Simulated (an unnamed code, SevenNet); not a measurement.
**Rock-salt SnTe (cubic form, which distorts at low temperature): properties by level of theory**

Reference values: lattice constant a 6.316 Å (measured, room temperature, not corrected to a static lattice; as tabulated in Maiti et al. (2022), arXiv:2109.01420); formation enthalpy -0.315 ± 0.004 eV/atom (measured, 298 K, copied from a table, unchecked, not corrected to a static lattice; as tabulated in Wang et al. (2021), doi:10.1038/s41598-021-94550-5).

```tsv
level (code)	equilibrium lattice constant a (Å)	enthalpy of formation (eV/atom)
SevenNet-l3i5	6.412	___
PBEsol (unnamed code)	6.288	___
rVV10 (unnamed code)	___	-0.326
B3LYP (VWN-RPA form) (unnamed code)	6.525	-0.366
```

Q: Some entries are withheld; supply them.

A: 
- SevenNet-l3i5, enthalpy of formation (eV/atom): -0.312
- PBEsol (unnamed code), enthalpy of formation (eV/atom): -0.277
- rVV10 (unnamed code), equilibrium lattice constant a (Å): 6.464

Differences from the reference values (errors of the level alone only where the reference is corrected to a static lattice):

```json
[
 {"level": "SevenNet-l3i5", "lattice constant a (%)": "+1.52", "formation enthalpy (eV/atom)": "+0.003"},
 {"level": "PBEsol", "lattice constant a (%)": "-0.44", "formation enthalpy (eV/atom)": "+0.038"},
 {"level": "rVV10", "lattice constant a (%)": "+2.34", "formation enthalpy (eV/atom)": "-0.011"},
 {"level": "B3LYP (VWN-RPA form)", "lattice constant a (%)": "+3.31", "formation enthalpy (eV/atom)": "-0.051"}
]
```

Nearest: lattice constant a, not ranked (reference at room or unstated temperature); formation enthalpy, not ranked (one source).

Machine-learned potentials (SevenNet-l3i5) are trained on DFT data: a solid inside that data is no test of them.

Caveats: symmetry holds this phase in the static calculation, where it need not be a minimum (all four levels); the cell's volume is over a tenth larger than the measured one, mostly the level's own overestimate (B3LYP (VWN-RPA form)). The unnamed code's density-functional and Hartree–Fock values are scalar-relativistic unless marked +SOC, with PAW data made under PBE.

Differences are worked out from the printed values.
